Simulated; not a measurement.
System: rock-salt RbF. Method: PBE (plane waves, PAW).

Settings: plane-wave cutoff 520 eV, 10×10×10 k mesh, Fermi–Dirac smearing 0.01 eV, scalar-relativistic PAW data made under PBE.

Properties against volume:

```csv
V (Å³/atom),P (GPa),direct gap at Γ (eV),smallest gap on the k mesh (eV)
22.261,1.78,5.850,5.748
22.735,1.11,5.747,5.667
23.209,0.52,5.648,5.590
23.682,0.00,5.554,5.514
24.156,-0.46,5.464,5.439
24.630,-0.87,5.377,5.359
25.103,-1.24,5.293,5.282
```

A straight line through the gaps at Γ against ln V gives a volume deformation potential dE_g(Γ)/d ln V of -4.6 eV: the gap at Γ widens under compression.

Measured, for comparison: band gap 10.3 eV (temperature not stated, no zero-point or thermal correction; as tabulated in Aguado et al. (1998), arXiv:cond-mat/9809176).

Spin–orbit coupling is not included.

The program is an electronic-structure code.
